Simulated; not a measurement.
System: rock-salt EuO. Method: r²SCAN+rVV10 (plane waves, PAW).

Run with plane-wave cutoff 500 eV, 14×14×14 k mesh, Fermi–Dirac smearing 0.05 eV, spin-polarised with parallel moments, scalar-relativistic PAW data made under PBE.

Computed at the level's own relaxed cell.

Q: What does this level give for the equilibrium volume per atom, lattice constant a and magnetic moment (largest site, within a sphere)?

A: 
* **equilibrium volume per atom**: 15.81 Å³/atom
* **lattice constant a**: 5.020 Å
* **magnetic moment (largest site, within a sphere)**: 6.63 μB

Measured, for comparison: equilibrium volume per atom 16.85 Å³/atom, lattice constant a 5.127 Å (10 K, zero-point motion not removed; as tabulated in Steeneken (2012), arXiv:1203.6771). Computed (rounded) less measured: equilibrium volume per atom -6.2 %, lattice constant a -2.1 %.

Note: the 4f shell is treated without U or exact exchange, so its levels and filling can be wrong.

Moments are spin moments.

Spin–orbit coupling is not included.

Static lattice: no zero-point or thermal effects.

It cost roughly 80 core-seconds of CPU time.

The program is a first-principles code.
